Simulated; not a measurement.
# MgS (triplet): PBE, BLYP, r2SCAN, B97M-V, PBE0, B3LYP over vertical spin and charge gaps, def2-QZVPP

How well do these functionals follow the top wave-function level for MgS (triplet) over vertical spin and charge gaps?

Program: an electronic-structure code, Gaussian basis. Level of theory: def2-QZVPP, all electrons in the functionals. These are calculated values, not measurements.

Plan: PBE, BLYP, r2SCAN, B97M-V, PBE0, B3LYP, at charge 0, triplet; charge 0, singlet; charge 0, quintet; charge 1, doublet; charge 1, quartet.

2 further runs of the same task are left out: 2 set aside as unsound or not needed.

### 1 The system

The geometry is a PBE0/def2-TZVP stationary point (not a proven minimum).

2 atoms, charge 0, spin multiplicity 3.

Atoms are counted from 1 here; the program's logs count them from 0.

Bond lengths: S1–Mg2 2.340 Å.

No dispersion term is added; B97M-V holds VV10 nonlocal correlation. B3LYP takes the VWN-RPA correlation.

The geometry shown and the zero of energy belong to the point charge 0, triplet. The yardstick, UCCSD(T), and other wave-function levels (R restricted, U unrestricted, valence and pair active spaces) come from earlier runs.

### 2 PBE, charge 0, triplet

File in.yaml:

```yaml
crystal:
  periodic: [false, false, false]
  atoms:
    - {symbol: S, position_ang: [0.000000, 0.000000, 0.000000]}
    - {symbol: Mg, position_ang: [0.000000, 0.000000, 2.340400]}
basis:
  gaussian: {orbitals: "def2-QZVPP.json"}
magnetization: {spin_polarized: true, initial_magnetization: 2}
hamiltonian: {xc: {name: PBE}}
output: {orbitals: {seedname: orbitals}}
```

Command:

```console
$ dft run in.yaml --threads 1 --pin off --events-out ev --progress --plain --max-ram 2393MiB
```

The program printed (excerpt; [...] marks lines left out):

```text
Functional definition: PBE
  name "PBE"
  cite "Perdew, Burke & Ernzerhof, Phys. Rev. Lett. 77, 3865 (1996) doi:10.1103/PhysRevLett.77.3865"
  parent pbe
[...]
696 factors; their error is unknown
[...]
mean field -16271.75692382 eV, -597.9760375575 hartree, gradient 4.4e-5 eV, S^2 2.004318; 5 other end points of the search recorded, 0 dependent functions left out
reference -16271.75696253 eV, -597.9760389798 hartree; 15, 13 occupied and 118, 120 virtual orbitals, 696 factors
Total energy: -16271.75696253 eV, -597.9760389798 hartree
```

Run time: 9.5 s. Hardware: 1 thread of Arm Neoverse V1, shared host.

From the report: ⟨S²⟩ of the determinant 2.004 (pure triplet: 2.00).

### 3 PBE, charge 0, singlet

in.yaml: that of step 2 with these lines changed.

```diff
@@ -7,3 +7,3 @@
   gaussian: {orbitals: "def2-QZVPP.json"}
-magnetization: {spin_polarized: true, initial_magnetization: 2}
+magnetization: {spin_polarized: true, initial_magnetization: 0}
 hamiltonian: {xc: {name: PBE}}
```

The command is unchanged.

The program printed (excerpt; [...] marks lines left out):

```text
Functional definition: PBE
  name "PBE"
  cite "Perdew, Burke & Ernzerhof, Phys. Rev. Lett. 77, 3865 (1996) doi:10.1103/PhysRevLett.77.3865"
  parent pbe
[...]
696 factors; their error is unknown
[...]
mean field -16272.03113854 eV, -597.9861147626 hartree, gradient 8.1e-6 eV, S^2 0.306191; 17 other end points of the search recorded, 0 dependent functions left out
reference -16272.03117720 eV, -597.9861161834 hartree; 14, 14 occupied and 119, 119 virtual orbitals, 696 factors
Total energy: -16272.03117720 eV, -597.9861161834 hartree
```

Wall time 25 s (1 thread of Arm Neoverse V1, shared host).

From the report: ⟨S²⟩ of the determinant 0.306 (pure singlet: 0.00).

From charge 0, triplet: -6.3 kcal/mol.

### 4 PBE, charge 0, quintet

in.yaml: that of step 3 with these lines changed.

```diff
@@ -7,3 +7,3 @@
   gaussian: {orbitals: "def2-QZVPP.json"}
-magnetization: {spin_polarized: true, initial_magnetization: 0}
+magnetization: {spin_polarized: true, initial_magnetization: 4}
 hamiltonian: {xc: {name: PBE}}
```

Same command.

The program printed (excerpt; [...] marks lines left out):

```text
Functional definition: PBE
  name "PBE"
  cite "Perdew, Burke & Ernzerhof, Phys. Rev. Lett. 77, 3865 (1996) doi:10.1103/PhysRevLett.77.3865"
  parent pbe
[...]
696 factors; their error is unknown
[...]
mean field -16267.14296208 eV, -597.8064775910 hartree, gradient 2.6e-5 eV, S^2 6.004098; 12 other end points of the search recorded, 0 dependent functions left out
reference -16267.14300287 eV, -597.8064790898 hartree; 16, 12 occupied and 117, 121 virtual orbitals, 696 factors
Total energy: -16267.14300287 eV, -597.8064790898 hartree
```

It took 18 s on 1 thread of Arm Neoverse V1, shared host.

From the report: ⟨S²⟩ of the determinant 6.004 (pure quintet: 6.00).

From charge 0, triplet: +106.4 kcal/mol.

### 5 PBE, charge 1, doublet

in.yaml: that of step 4 with these lines changed.

```diff
@@ -7,3 +7,4 @@
   gaussian: {orbitals: "def2-QZVPP.json"}
-magnetization: {spin_polarized: true, initial_magnetization: 4}
+total_charge: 1
+magnetization: {spin_polarized: true, initial_magnetization: 1}
 hamiltonian: {xc: {name: PBE}}
```

Launched as before.

The program printed (excerpt; [...] marks lines left out):

```text
Functional definition: PBE
  name "PBE"
  cite "Perdew, Burke & Ernzerhof, Phys. Rev. Lett. 77, 3865 (1996) doi:10.1103/PhysRevLett.77.3865"
  parent pbe
[...]
696 factors; their error is unknown
[...]
mean field -16264.35965996 eV, -597.7041931245 hartree, gradient 3.4e-5 eV, S^2 0.758743; 10 other end points of the search recorded, 0 dependent functions left out
reference -16264.35969814 eV, -597.7041945275 hartree; 14, 13 occupied and 119, 120 virtual orbitals, 696 factors
Total energy: -16264.35969814 eV, -597.7041945275 hartree
```

It took 17 s on 1 thread of Arm Neoverse V1, shared host.

From the report: ⟨S²⟩ of the determinant 0.759 (pure doublet: 0.75).

From charge 0, triplet: +170.6 kcal/mol.

### 6 PBE, charge 1, quartet

in.yaml: that of step 5 with these lines changed.

```diff
@@ -8,3 +8,3 @@
 total_charge: 1
-magnetization: {spin_polarized: true, initial_magnetization: 1}
+magnetization: {spin_polarized: true, initial_magnetization: 3}
 hamiltonian: {xc: {name: PBE}}
```

The command is unchanged.

The program printed (excerpt; [...] marks lines left out):

```text
Functional definition: PBE
  name "PBE"
  cite "Perdew, Burke & Ernzerhof, Phys. Rev. Lett. 77, 3865 (1996) doi:10.1103/PhysRevLett.77.3865"
  parent pbe
[...]
696 factors; their error is unknown
[...]
mean field -16262.71989742 eV, -597.6439329629 hartree, gradient 2.9e-5 eV, S^2 3.753999; 4 other end points of the search recorded, 0 dependent functions left out
reference -16262.71994152 eV, -597.6439345834 hartree; 15, 12 occupied and 118, 121 virtual orbitals, 696 factors
Total energy: -16262.71994152 eV, -597.6439345834 hartree
```

It took 7.5 s on 1 thread of Arm Neoverse V1, shared host.

From the report: ⟨S²⟩ of the determinant 3.754 (pure quartet: 3.75).

From charge 0, triplet: +208.4 kcal/mol.

### 7 BLYP, charge 0, triplet

File in.yaml:

```yaml
crystal:
  periodic: [false, false, false]
  atoms:
    - {symbol: S, position_ang: [0.000000, 0.000000, 0.000000]}
    - {symbol: Mg, position_ang: [0.000000, 0.000000, 2.340400]}
basis:
  gaussian: {orbitals: "def2-QZVPP.json"}
magnetization: {spin_polarized: true, initial_magnetization: 2}
hamiltonian: {xc: {name: BLYP}}
```

The command is unchanged.

The program printed (excerpt; [...] marks lines left out):

```text
Functional definition: BLYP
  name "BLYP"
  cite "Becke, Phys. Rev. A 38, 3098 (1988) doi:10.1103/PhysRevA.38.3098"
  cite "Lee, Yang & Parr, Phys. Rev. B 37, 785 (1988) doi:10.1103/PhysRevB.37.785"
[...]
696 factors; their error is unknown
[...]
mean field -16280.08948673 eV, -598.2822535965 hartree, gradient 2.6e-5 eV, S^2 2.003932; 5 other end points of the search recorded, 0 dependent functions left out
reference -16280.08973577 eV, -598.2822627482 hartree; 15, 13 occupied and 118, 120 virtual orbitals, 696 factors
Total energy: -16280.08973577 eV, -598.2822627482 hartree
```

Wall time 10 s (1 thread of Arm Neoverse V1, shared host).

From the report: ⟨S²⟩ of the determinant 2.004 (pure triplet: 2.00).

### 8 BLYP, charge 0, singlet

in.yaml: that of step 7 with these lines changed.

```diff
@@ -7,3 +7,3 @@
   gaussian: {orbitals: "def2-QZVPP.json"}
-magnetization: {spin_polarized: true, initial_magnetization: 2}
+magnetization: {spin_polarized: true, initial_magnetization: 0}
 hamiltonian: {xc: {name: BLYP}}
```

Launched as before.

The program printed (excerpt; [...] marks lines left out):

```text
Functional definition: BLYP
  name "BLYP"
  cite "Becke, Phys. Rev. A 38, 3098 (1988) doi:10.1103/PhysRevA.38.3098"
  cite "Lee, Yang & Parr, Phys. Rev. B 37, 785 (1988) doi:10.1103/PhysRevB.37.785"
[...]
696 factors; their error is unknown
[...]
mean field -16280.42018875 eV, -598.2944066713 hartree, gradient 6.4e-6 eV, S^2 0.331622; 17 other end points of the search recorded, 0 dependent functions left out
reference -16280.42043798 eV, -598.2944158305 hartree; 14, 14 occupied and 119, 119 virtual orbitals, 696 factors
Total energy: -16280.42043798 eV, -598.2944158305 hartree
```

Wall time 27 s (1 thread of Arm Neoverse V1, shared host).

From the report: ⟨S²⟩ of the determinant 0.332 (pure singlet: 0.00).

From charge 0, triplet: -7.6 kcal/mol.

### 9 BLYP, charge 0, quintet

in.yaml: that of step 8 with these lines changed.

```diff
@@ -7,3 +7,3 @@
   gaussian: {orbitals: "def2-QZVPP.json"}
-magnetization: {spin_polarized: true, initial_magnetization: 0}
+magnetization: {spin_polarized: true, initial_magnetization: 4}
 hamiltonian: {xc: {name: BLYP}}
```

The command is unchanged.

The program printed (excerpt; [...] marks lines left out):

```text
Functional definition: BLYP
  name "BLYP"
  cite "Becke, Phys. Rev. A 38, 3098 (1988) doi:10.1103/PhysRevA.38.3098"
  cite "Lee, Yang & Parr, Phys. Rev. B 37, 785 (1988) doi:10.1103/PhysRevB.37.785"
[...]
696 factors; their error is unknown
[...]
mean field -16275.30686150 eV, -598.1064953608 hartree, gradient 2.6e-5 eV, S^2 6.003287; 14 other end points of the search recorded, 0 dependent functions left out
reference -16275.30710858 eV, -598.1065044409 hartree; 16, 12 occupied and 117, 121 virtual orbitals, 696 factors
Total energy: -16275.30710858 eV, -598.1065044409 hartree
```

Run time: 18 s. Hardware: 1 thread of Arm Neoverse V1, shared host.

From the report: ⟨S²⟩ of the determinant 6.003 (pure quintet: 6.00).

From charge 0, triplet: +110.3 kcal/mol.

### 10 BLYP, charge 1, doublet

in.yaml: that of step 9 with these lines changed.

```diff
@@ -7,3 +7,4 @@
   gaussian: {orbitals: "def2-QZVPP.json"}
-magnetization: {spin_polarized: true, initial_magnetization: 4}
+total_charge: 1
+magnetization: {spin_polarized: true, initial_magnetization: 1}
 hamiltonian: {xc: {name: BLYP}}
```

Launched as before.

The program printed (excerpt; [...] marks lines left out):

```text
Functional definition: BLYP
  name "BLYP"
  cite "Becke, Phys. Rev. A 38, 3098 (1988) doi:10.1103/PhysRevA.38.3098"
  cite "Lee, Yang & Parr, Phys. Rev. B 37, 785 (1988) doi:10.1103/PhysRevB.37.785"
[...]
696 factors; their error is unknown
[...]
mean field -16272.80149986 eV, -598.0144250187 hartree, gradient 2.2e-5 eV, S^2 0.757669; 10 other end points of the search recorded, 0 dependent functions left out
reference -16272.80176656 eV, -598.0144348198 hartree; 14, 13 occupied and 119, 120 virtual orbitals, 696 factors
Total energy: -16272.80176656 eV, -598.0144348198 hartree
```

Run time: 19 s. Hardware: 1 thread of Arm Neoverse V1, shared host.

From the report: ⟨S²⟩ of the determinant 0.758 (pure doublet: 0.75).

From charge 0, triplet: +168.1 kcal/mol.

### 11 BLYP, charge 1, quartet

in.yaml: that of step 10 with these lines changed.

```diff
@@ -8,3 +8,3 @@
 total_charge: 1
-magnetization: {spin_polarized: true, initial_magnetization: 1}
+magnetization: {spin_polarized: true, initial_magnetization: 3}
 hamiltonian: {xc: {name: BLYP}}
```

The command is unchanged.

The program printed (excerpt; [...] marks lines left out):

```text
Functional definition: BLYP
  name "BLYP"
  cite "Becke, Phys. Rev. A 38, 3098 (1988) doi:10.1103/PhysRevA.38.3098"
  cite "Lee, Yang & Parr, Phys. Rev. B 37, 785 (1988) doi:10.1103/PhysRevB.37.785"
[...]
696 factors; their error is unknown
[...]
mean field -16271.15215965 eV, -597.9538128842 hartree, gradient 2.7e-5 eV, S^2 3.753245; 4 other end points of the search recorded, 0 dependent functions left out
reference -16271.15242800 eV, -597.9538227459 hartree; 15, 12 occupied and 118, 121 virtual orbitals, 696 factors
Total energy: -16271.15242800 eV, -597.9538227459 hartree
```

It took 8 s on 1 thread of Arm Neoverse V1, shared host.

From the report: ⟨S²⟩ of the determinant 3.753 (pure quartet: 3.75).

From charge 0, triplet: +206.1 kcal/mol.

### 12 r2SCAN, charge 0, triplet

File in.yaml:

```yaml
crystal:
  periodic: [false, false, false]
  atoms:
    - {symbol: S, position_ang: [0.000000, 0.000000, 0.000000]}
    - {symbol: Mg, position_ang: [0.000000, 0.000000, 2.340400]}
basis:
  gaussian: {orbitals: "def2-QZVPP.json"}
magnetization: {spin_polarized: true, initial_magnetization: 2}
hamiltonian: {xc: {name: r2SCAN}}
```

Same command.

The program printed (excerpt; [...] marks lines left out):

```text
Functional definition: r2SCAN
  name "r2SCAN"
  cite "Furness, Kaplan, Ning, Perdew & Sun, J. Phys. Chem. Lett. 11, 8208 (2020) doi:10.1021/acs.jpclett.0c02405"
  cite "Furness, Kaplan, Ning, Perdew & Sun, J. Phys. Chem. Lett. 11, 9248 (2020) doi:10.1021/acs.jpclett.0c03077"
  parent r2scan
[...]
696 factors; their error is unknown
[...]
mean field -16278.34039016 eV, -598.2179754830 hartree, gradient 7.3e-5 eV, S^2 2.008751; 2 other end points of the search recorded, 0 dependent functions left out
reference -16278.34041007 eV, -598.2179762146 hartree; 15, 13 occupied and 118, 120 virtual orbitals, 696 factors
Total energy: -16278.34041007 eV, -598.2179762146 hartree
```

Run time: 12 s. Hardware: 1 thread of Arm Neoverse V1, shared host.

From the report: ⟨S²⟩ of the determinant 2.009 (pure triplet: 2.00).

### 13 r2SCAN, charge 0, singlet

in.yaml: that of step 12 with these lines changed.

```diff
@@ -7,3 +7,3 @@
   gaussian: {orbitals: "def2-QZVPP.json"}
-magnetization: {spin_polarized: true, initial_magnetization: 2}
+magnetization: {spin_polarized: true, initial_magnetization: 0}
 hamiltonian: {xc: {name: r2SCAN}}
```

Launched as before.

The program printed (excerpt; [...] marks lines left out):

```text
Functional definition: r2SCAN
  name "r2SCAN"
  cite "Furness, Kaplan, Ning, Perdew & Sun, J. Phys. Chem. Lett. 11, 8208 (2020) doi:10.1021/acs.jpclett.0c02405"
  cite "Furness, Kaplan, Ning, Perdew & Sun, J. Phys. Chem. Lett. 11, 9248 (2020) doi:10.1021/acs.jpclett.0c03077"
  parent r2scan
[...]
696 factors; their error is unknown
[...]
mean field -16278.40490177 eV, -598.2203462410 hartree, gradient 2.6e-6 eV, S^2 0.595093; 18 other end points of the search recorded, 0 dependent functions left out
reference -16278.40492224 eV, -598.2203469931 hartree; 14, 14 occupied and 119, 119 virtual orbitals, 696 factors
Total energy: -16278.40492224 eV, -598.2203469931 hartree
```

Run time: 81 s. Hardware: 1 thread of Arm Neoverse V1, shared host; peak memory 0.3 GiB.

From the report: ⟨S²⟩ of the determinant 0.595 (pure singlet: 0.00). The determinant is far from a pure spin state, so its energy mixes those of several spin states (harmless only where they are near-degenerate, as at dissociation).

From charge 0, triplet: -1.5 kcal/mol.

### 14 r2SCAN, charge 0, quintet

in.yaml: that of step 13 with these lines changed.

```diff
@@ -7,3 +7,3 @@
   gaussian: {orbitals: "def2-QZVPP.json"}
-magnetization: {spin_polarized: true, initial_magnetization: 0}
+magnetization: {spin_polarized: true, initial_magnetization: 4}
 hamiltonian: {xc: {name: r2SCAN}}
```

Launched as before.

The program printed (excerpt; [...] marks lines left out):

```text
Functional definition: r2SCAN
  name "r2SCAN"
  cite "Furness, Kaplan, Ning, Perdew & Sun, J. Phys. Chem. Lett. 11, 8208 (2020) doi:10.1021/acs.jpclett.0c02405"
  cite "Furness, Kaplan, Ning, Perdew & Sun, J. Phys. Chem. Lett. 11, 9248 (2020) doi:10.1021/acs.jpclett.0c03077"
  parent r2scan
[...]
696 factors; their error is unknown
[...]
mean field -16273.76699333 eV, -598.0499062492 hartree, gradient 3.2e-5 eV, S^2 6.007961; 10 other end points of the search recorded, 0 dependent functions left out
reference -16273.76701814 eV, -598.0499071611 hartree; 16, 12 occupied and 117, 121 virtual orbitals, 696 factors
Total energy: -16273.76701814 eV, -598.0499071611 hartree
```

Wall time 46 s (1 thread of Arm Neoverse V1, shared host); peak memory 0.3 GiB.

From the report: ⟨S²⟩ of the determinant 6.008 (pure quintet: 6.00).

From charge 0, triplet: +105.5 kcal/mol.

### 15 r2SCAN, charge 1, doublet

in.yaml: that of step 14 with these lines changed.

```diff
@@ -7,3 +7,4 @@
   gaussian: {orbitals: "def2-QZVPP.json"}
-magnetization: {spin_polarized: true, initial_magnetization: 4}
+total_charge: 1
+magnetization: {spin_polarized: true, initial_magnetization: 1}
 hamiltonian: {xc: {name: r2SCAN}}
```

Launched as before.

The program printed (excerpt; [...] marks lines left out):

```text
Functional definition: r2SCAN
  name "r2SCAN"
  cite "Furness, Kaplan, Ning, Perdew & Sun, J. Phys. Chem. Lett. 11, 8208 (2020) doi:10.1021/acs.jpclett.0c02405"
  cite "Furness, Kaplan, Ning, Perdew & Sun, J. Phys. Chem. Lett. 11, 9248 (2020) doi:10.1021/acs.jpclett.0c03077"
  parent r2scan
[...]
696 factors; their error is unknown
[...]
mean field -16270.86275574 eV, -597.9431774866 hartree, gradient 1.7e-5 eV, S^2 0.766887; 8 other end points of the search recorded, 0 dependent functions left out
reference -16270.86277073 eV, -597.9431780373 hartree; 14, 13 occupied and 119, 120 virtual orbitals, 696 factors
Total energy: -16270.86277073 eV, -597.9431780373 hartree
```

Wall time 25 s (1 thread of Arm Neoverse V1, shared host); peak memory 0.25 GiB.

From the report: ⟨S²⟩ of the determinant 0.767 (pure doublet: 0.75).

From charge 0, triplet: +172.4 kcal/mol.

### 16 r2SCAN, charge 1, quartet

in.yaml: that of step 15 with these lines changed.

```diff
@@ -8,3 +8,3 @@
 total_charge: 1
-magnetization: {spin_polarized: true, initial_magnetization: 1}
+magnetization: {spin_polarized: true, initial_magnetization: 3}
 hamiltonian: {xc: {name: r2SCAN}}
```

Same command.

The program printed (excerpt; [...] marks lines left out):

```text
Functional definition: r2SCAN
  name "r2SCAN"
  cite "Furness, Kaplan, Ning, Perdew & Sun, J. Phys. Chem. Lett. 11, 8208 (2020) doi:10.1021/acs.jpclett.0c02405"
  cite "Furness, Kaplan, Ning, Perdew & Sun, J. Phys. Chem. Lett. 11, 9248 (2020) doi:10.1021/acs.jpclett.0c03077"
  parent r2scan
[...]
696 factors; their error is unknown
[...]
mean field -16269.32414608 eV, -597.8866346246 hartree, gradient 1.4e-5 eV, S^2 3.757963; 1 other end points of the search recorded, 0 dependent functions left out
reference -16269.32416194 eV, -597.8866352071 hartree; 15, 12 occupied and 118, 121 virtual orbitals, 696 factors
Total energy: -16269.32416194 eV, -597.8866352071 hartree
```

Wall time 8.5 s (1 thread of Arm Neoverse V1, shared host).

From the report: ⟨S²⟩ of the determinant 3.758 (pure quartet: 3.75).

From charge 0, triplet: +207.9 kcal/mol.

### 17 B97M-V, charge 0, triplet

File in.yaml:

```yaml
crystal:
  periodic: [false, false, false]
  atoms:
    - {symbol: S, position_ang: [0.000000, 0.000000, 0.000000]}
    - {symbol: Mg, position_ang: [0.000000, 0.000000, 2.340400]}
basis:
  gaussian: {orbitals: "def2-QZVPP.json"}
magnetization: {spin_polarized: true, initial_magnetization: 2}
hamiltonian: {xc: {name: B97M-V}}
```

Same command.

The program printed (excerpt; [...] marks lines left out):

```text
Functional definition: B97M-V
  name "B97M-V"
  cite "Mardirossian & Head-Gordon, J. Chem. Phys. 142, 074111 (2015) doi:10.1063/1.4907719"
  cite "Becke, J. Chem. Phys. 107, 8554 (1997) doi:10.1063/1.475007"
  cite "Vydrov & Van Voorhis, J. Chem. Phys. 133, 244103 (2010) doi:10.1063/1.3521275"
  # Of w^i u^j: cxij and so on, Table III.
[...]
  gx(w, u) = cx00 + cx01*u + cx02*u^2 + (cx10 + cx11*u)*w
[...]
  gos(w, u) = cos00 + cos01*u + cos03*u^3 + cos10*w + cos32*w^3*u^2
[...]
      + integral(e_c_pw_mod_opposite_spin*gos(b97_w_opposite, b97_u_opposite)) + vv10(b, c)
696 factors; their error is unknown
[...]
mean field -16275.66713686 eV, -598.1197352362 hartree, gradient 8.2e-5 eV, S^2 2.005547; 5 other end points of the search recorded, 0 dependent functions left out
reference -16275.66719212 eV, -598.1197372668 hartree; 15, 13 occupied and 118, 120 virtual orbitals, 696 factors
Total energy: -16275.66719212 eV, -598.1197372668 hartree
```

Run time: 29 s. Hardware: 1 thread of Arm Neoverse V1, shared host; peak memory 0.31 GiB.

From the report: ⟨S²⟩ of the determinant 2.006 (pure triplet: 2.00).

### 18 B97M-V, charge 0, singlet

in.yaml: that of step 17 with these lines changed.

```diff
@@ -7,3 +7,3 @@
   gaussian: {orbitals: "def2-QZVPP.json"}
-magnetization: {spin_polarized: true, initial_magnetization: 2}
+magnetization: {spin_polarized: true, initial_magnetization: 0}
 hamiltonian: {xc: {name: B97M-V}}
```

The command is unchanged.

The program printed (excerpt; [...] marks lines left out):

```text
Functional definition: B97M-V
  name "B97M-V"
  cite "Mardirossian & Head-Gordon, J. Chem. Phys. 142, 074111 (2015) doi:10.1063/1.4907719"
  cite "Becke, J. Chem. Phys. 107, 8554 (1997) doi:10.1063/1.475007"
  cite "Vydrov & Van Voorhis, J. Chem. Phys. 133, 244103 (2010) doi:10.1063/1.3521275"
  # Of w^i u^j: cxij and so on, Table III.
[...]
  gx(w, u) = cx00 + cx01*u + cx02*u^2 + (cx10 + cx11*u)*w
[...]
  gos(w, u) = cos00 + cos01*u + cos03*u^3 + cos10*w + cos32*w^3*u^2
[...]
      + integral(e_c_pw_mod_opposite_spin*gos(b97_w_opposite, b97_u_opposite)) + vv10(b, c)
696 factors; their error is unknown
[...]
mean field -16275.80833112 eV, -598.1249240297 hartree, gradient 3.0e-6 eV, S^2 0.406818; 17 other end points of the search recorded, 0 dependent functions left out
reference -16275.80838842 eV, -598.1249261353 hartree; 14, 14 occupied and 119, 119 virtual orbitals, 696 factors
Total energy: -16275.80838842 eV, -598.1249261353 hartree
```

Wall time 93 s (1 thread of Arm Neoverse V1, shared host); peak memory 0.34 GiB.

From the report: ⟨S²⟩ of the determinant 0.407 (pure singlet: 0.00).

From charge 0, triplet: -3.3 kcal/mol.

(Continued in part 2 of 2.)
